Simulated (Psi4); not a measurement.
**wB97X/cc-pVDZ run of C3H5Cl (SMILES C/C=C/Cl)**

Aim: the vertical singlet–triplet gap of C3H5Cl at wB97X/cc-pVDZ, from 2 runs. 

The results are computed with Psi4 1.11.

1 further run of the same task is left out (set aside as unsound or not needed).

**The experiment to reproduce.**

From NIST CCCBDB, for the gas: dipole moment 1.97 D.

How close the calculation comes is told below.

## 1. The structure to begin with

The species is C3H5Cl (9 atoms), meant as a singlet with charge 0. As SMILES, `C/C=C/Cl`. Geometry: relaxed at PBE0-D4/def2-TZVP.

Bond lengths: C1–C2 1.489 Å, C2–C3 1.323 Å, C3–Cl4 1.723 Å, C1–H5 1.094 Å, C1–H6 1.091 Å, C1–H7 1.094 Å, C2–H8 1.086 Å, C3–H9 1.083 Å. Some angles: C1–C2–C3 123.3°, C2–C3–Cl4 123.4°, C1–C2–H8 117.8°, C3–C2–H8 118.8°, C2–C1–H5 110.9°, C2–C1–H6 111.7°, C2–C1–H7 110.9°, C2–C3–H9 123.5°, Cl4–C3–H9 113.2°, H5–C1–H6 108.2°.

## 2. A single-point energy at wB97X/cc-pVDZ

Contents of input.dat:

```
memory 2.2 GB

molecule {
  0 1
  C
  C 1 1.48922
  C 2 1.322655 1 123.34001
  Cl 3 1.7232 2 123.37609 1 -179.98205
  H 1 1.094235 2 110.86547 3 -120.75812
  H 1 1.091387 5 108.20675 2 -122.79293
  H 1 1.094238 6 108.2074 5 115.40913
  H 2 1.086352 3 118.84723 4 0.00673
  H 3 1.083335 2 123.468 8 179.99872
  symmetry c1
}

set {
  basis cc-pVDZ
  puream true
  e_convergence 1e-09
  d_convergence 1e-08
  scf_type pk
  dft_radial_points 99
  dft_spherical_points 590
}

energy("wb97x")
```

Launch:

```console
$ psi4 -n 1 input.dat output.dat
```

output.dat:

```text
[...]
  Running in c1 symmetry.
[...]
  Nuclear repulsion =  142.331554977188631
[...]
  Multiplicity = 1
[...]
  Nalpha       = 20
  Nbeta        = 20
[...]
    Number of basis functions: 85
[...]
   @RKS iter   1:  -577.35459874411890   -3.72309e-01   5.45055e-03 DIIS/ADIIS
[...]
   @RKS iter  12:  -577.47996432415596   -2.04636e-12   4.10688e-09 DIIS
[...]
    Orbital Energies [Eh]
    ---------------------
    Doubly Occupied:
       1A   -101.508116     2A    -10.323131     3A    -10.286691
       4A    -10.279539     5A     -9.545724     6A     -7.307566
       7A     -7.297302     8A     -7.296897     9A     -1.004511
      10A     -0.916783    11A     -0.805530    12A     -0.689734
      13A     -0.582034    14A     -0.565133    15A     -0.535537
      16A     -0.490983    17A     -0.472425    18A     -0.465709
      19A     -0.410210    20A     -0.343824
[...]
  @RKS Final Energy:  -577.47996432415596
   => Energetics <=
    Nuclear Repulsion Energy =            142.3315549771886310
    One-Electron Energy =               -1074.4912687088944949
    Two-Electron Energy =                 388.6482716785619687
    DFT Exchange-Correlation Energy =     -33.9685222710120343
    Empirical Dispersion Energy =           0.0000000000000000
    VV10 Nonlocal Energy =                  0.0000000000000000
    Total Energy =                       -577.4799643241559579
[...]
 Multipole Moments:
 ------------------------------------------------------------------------------------
     Multipole            Electronic (a.u.)      Nuclear  (a.u.)        Total (a.u.)
 ------------------------------------------------------------------------------------
 L = 1.  Multiply by 2.5417464519 to convert [e a0] to [Debye]
 Dipole X            :         -0.0011201            0.0011862            0.0000661
 Dipole Y            :         -2.4713358            2.6063708            0.1350350
 Dipole Z            :          9.5715764          -10.3389502           -0.7673738
 Magnitude           :                                                    0.7791643
[...]
```

Wall time 37 s (1 thread of Intel Xeon Platinum 8259CL at 2.50GHz (Skylake/Cascade Lake), shared host); peak memory 1.6 GiB.

## 3. The triplet: energy and forces at U-wB97X/cc-pVDZ

Contents of input.json:

```json
{
 "schema_name": "qcschema_input",
 "schema_version": 1,
 "molecule": {
  "schema_name": "qcschema_molecule",
  "schema_version": 2,
  "symbols": ["C", "C", "C", "Cl", "H", "H", "H", "H", "H"],
  "geometry": [0.32886904, 2.04415454, -0.91039446, 0.15034661, -0.74583711, -0.58806387, -0.51343859, -1.84102788, 1.55838155, -0.71975889, -5.06913364, 1.93354887, -0.9438804, 2.69592108, -2.40409068, -0.15210406, 3.04436768, 0.82794571, 2.24083724, 2.60033874, -1.46795815, 0.591352, -1.92736947, -2.20791821, -0.98224185, -0.80139505, 3.25851145],
  "molecular_charge": 0,
  "molecular_multiplicity": 3,
  "fix_symmetry": "c1",
  "fix_com": true,
  "fix_orientation": true
 },
 "driver": "gradient",
 "model": {
  "method": "wb97x",
  "basis": "cc-pVDZ"
 },
 "keywords": {
  "reference": "uks",
  "puream": true,
  "e_convergence": 1e-09,
  "d_convergence": 1e-08,
  "scf_type": "pk",
  "dft_radial_points": 99,
  "dft_spherical_points": 590,
  "maxiter": 100,
  "scf_properties": ["WIBERG_LOWDIN_INDICES", "MAYER_INDICES", "MULLIKEN_CHARGES"]
 }
}
```

Launch:

```console
$ psi4 --qcschema input.json -n 1 --memory 2200MB
```

stdout (excerpt; [...] marks lines left out):

```text
[...]
  Running in c1 symmetry.
[...]
  Nuclear repulsion =  142.331544729731547
[...]
  Multiplicity = 3
[...]
  Nalpha       = 21
  Nbeta        = 19
[...]
    Number of basis functions: 85
[...]
   @UKS iter   1:  -577.11437881977474   -1.32090e-01   6.58401e-03 DIIS/ADIIS
[...]
   @UKS iter  14:  -577.32159629412763   -4.66116e-12   7.84535e-09 DIIS
[...]
   @S^2 Observed:                2.008996326E+00
[...]
  @UKS Final Energy:  -577.32159629412763
   => Energetics <=
    Nuclear Repulsion Energy =            142.3315447297315472
    One-Electron Energy =               -1074.1514303704657323
    Two-Electron Energy =                 388.4954700955942712
    DFT Exchange-Correlation Energy =     -33.9971807489877165
    Empirical Dispersion Energy =           0.0000000000000000
    VV10 Nonlocal Energy =                  0.0000000000000000
    Total Energy =                       -577.3215962941275166
[...]
 Multipole Moments:
[...]
  Mulliken Charges: (a.u.)
   Center  Symbol    Alpha    Beta     Spin     Total
       1     C     2.97054  3.02366 -0.05312  0.00581
       2     C     3.53916  2.54431  0.99485 -0.08347
       3     C     3.51280  2.58603  0.92677 -0.09883
       4    CL     8.57326  8.45080  0.12245 -0.02406
       5     H     0.49380  0.45032  0.04348  0.05587
       6     H     0.48635  0.48582  0.00053  0.02783
       7     H     0.49381  0.45033  0.04348  0.05586
       8     H     0.47354  0.51302 -0.03948  0.01343
       9     H     0.45674  0.49570 -0.03896  0.04756
   Total alpha = 21.00000, Total beta = 19.00000, Total charge =  0.00000
[...]
  -Total Gradient:
     Atom            X                  Y                   Z
    ------   -----------------  -----------------  -----------------
       1        0.001814752780     0.013984681805    -0.004775687844
       2       -0.055495754425    -0.081382282529     0.180480048531
       3        0.057053138237     0.090788448160    -0.184799229473
       4       -0.002213615079    -0.011514663152     0.006335728964
       5        0.004244823099    -0.004542080726     0.005758088994
       6        0.001372229430    -0.003789565862    -0.005055558360
       7       -0.006925899496    -0.004208364391     0.002474016005
       8       -0.001361349919     0.000927505025     0.004744040370
       9        0.001510368102    -0.000313081635    -0.005161909987
[...]
```

Run time: 94 s. Hardware: 1 thread of Intel Xeon Platinum 8259CL at 2.50GHz (Skylake/Cascade Lake), shared host; peak memory 1.6 GiB.

## 4. What came out

At wB97X/cc-pVDZ:

| quantity | value |
| --- | --- |
| singlet: total energy | -577.47996 Eh |
| singlet: dipole moment | 1.98 D |
| singlet: HOMO energy | -9.36 eV |
| singlet: LUMO energy | 2.58 eV |
| singlet: HOMO–LUMO gap | 11.94 eV |
| triplet: total energy | -577.32160 Eh |
| triplet: dipole moment | 1.47 D |
| triplet: HOMO energy (highest over α and β) | -5.24 eV |
| triplet: LUMO energy (lowest over α and β) | -1.73 eV |
| triplet: ⟨S²⟩ | 2.009 |
| triplet: largest force on an atom | 10.987 eV/Å |
| vertical energy of the triplet above the singlet | 4.309 eV |

What this shows: At this shape the triplet lies 4.31 eV (99 kcal/mol) above the singlet. At wB97X/cc-pVDZ: The measured dipole moment is 1.97 D (NIST CCCBDB); the computed value is 0.01 D (0.5 %) too high. Mulliken charges (triplet) run from -0.10 on C3 to +0.06 on H5.
